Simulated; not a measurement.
## How the band gap of chalcopyrite AgInSe2 moves with the method

The reference, 1.24 eV (measured, temperature not stated, no zero-point or thermal correction, direct or pseudo-direct at Γ; as tabulated in Ghosh et al. (2024), arXiv:2401.16805), is not set against levels without spin–orbit coupling, which matters for this solid.

```csv
level (code),value (eV),cell (Å³/atom)
LDA,0.00,26.34
PBEsol,0.00,27.28
r²SCAN+rVV10,0.36,27.59
PBE0,1.43,27.29
r²SCAN0,[?],27.29
```

What belongs in the gaps?


- r²SCAN0, value (eV): 1.70

Computed values are for a static lattice. Levels without +SOC have no spin–orbit coupling; where heavier elements are present it shifts gaps, mostly down, and can invert bands. A gap of zero means that the bands touch or overlap; how far they overlap is not shown.  Values are at the level's own equilibrium cell; PBE0 at the PBEsol cell; r²SCAN0 at the PBEsol cell. Cutoffs and k meshes differ between the levels. The program's density-functional and Hartree–Fock values are scalar-relativistic unless marked +SOC, with PAW data made under PBE.
